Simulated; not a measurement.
# ZrO2: computed property card

ZrO2:
```xyz
6
Lattice="3.6011 0.0000 0.0000 0.0000 3.6011 0.0000 0.0000 0.0000 5.2300" Properties=species:S:1:pos:R:3 pbc="T T T"
Zr     0.0000     0.0000     0.0000
Zr     1.8005     1.8005     2.6150
O      0.0000     1.8005     1.5880
O      0.0000     1.8005     4.2030
O      1.8005     0.0000     1.0270
O      1.8005     0.0000     3.6420
```

Space group P4_2/nmc (No. 137); conventional cell a = b = 3.601 Å, c = 5.230 Å, α = β = γ = 90.00°.

Method: r²SCAN (plane waves, PAW). Geometry: relaxed at this level of theory. Other levels are named where they apply.

**Cell and energy**

- Volume per atom = 11.30 Å³
- Density = 6.03 g/cm³
- Formation energy from the elements (no fitted shifts) = -3.69 eV/atom

**Electronic structure**

* **Band gap**: 4.60 eV (indirect)
* **Valence-band maximum**: on the M–Γ line, 54 % of the way from M
* **Conduction-band minimum**: at Γ
* **Smallest direct gap on the standard path**: 4.72 eV
* **Electron effective mass**: 0.63, 0.63, 2.2 mₑ (principal values)
* **Electron effective mass with spin–orbit coupling**: 0.63, 0.63, 2.2 mₑ (principal values)
* **Hole effective mass**: 0.71, 2.1, 9.9 mₑ (principal values)
* **Hole effective mass with spin–orbit coupling**: 0.72, 2.1, 8.7 mₑ (principal values)
* **HSE06 gap on the r²SCAN cell**: 5.72 eV
* **Gap with spin–orbit coupling**: 4.60 eV

**Mechanics**

- Bulk modulus (Birch–Murnaghan fit) = 179 GPa
- Pressure derivative B′ = 5.9
- Elastic constants (relaxed ions, GPa) = C11 = 375, C12 = 228, C13 = 63.2, C33 = 297, C44 = 26.8, C66 = 170
- Mechanical stability = stable (all eigenvalues of C positive)
- Hill bulk and shear moduli = 188 and 70.2 GPa
- Young's modulus = 187 GPa
- Poisson's ratio = 0.33
- Debye temperature from the elastic constants = 508 K

**Dielectric response**

* **Electronic dielectric constant ε∞ (DFPT)**: 5.27 (xx = yy), 4.68 (zz)
* **Static dielectric constant ε0 (ions relaxed, cell fixed)**: 76.3 (xx = yy), 17.9 (zz)
* **Born charges (a third of the trace)**: Zr +5.44, O -2.72 e

**Phonons**

Highest zone-centre frequency (without LO–TO term): 19.37 THz
Zone-centre stability: no imaginary mode at Γ

**Charges**

Bader charges: Zr +2.70, O -1.35 e

Measured values beside these (the calculation is for a static lattice, so differences also hold thermal and zero-point effects unless the basis says static lattice):

| quantity | measured | r²SCAN | basis and source |
|---|---|---|---|
| ε∞ | 4.90 | 5.07 | temperature not stated; as given in Matteo Gerosa, Carlo Enrico Bottani, Lucia Caramella et al., Physical Review B (2015), arXiv:1508.02174 |

This is a known high-temperature phase of the composition, computed here at zero pressure and temperature. Symmetry was held in the r²SCAN relaxation. The run is not spin-polarised. The references are the lowest solids computed at this level, not always the standard phases (solids in place of the gases). Scalar-relativistic: spin–orbit coupling is off unless named, which matters more the heavier the elements.

Potentials: the earlier of the program's two PAW sets. The files were generated under PBE; for other functionals the program regenerates the frozen cores, and for LDA and PBEsol the local potential too.
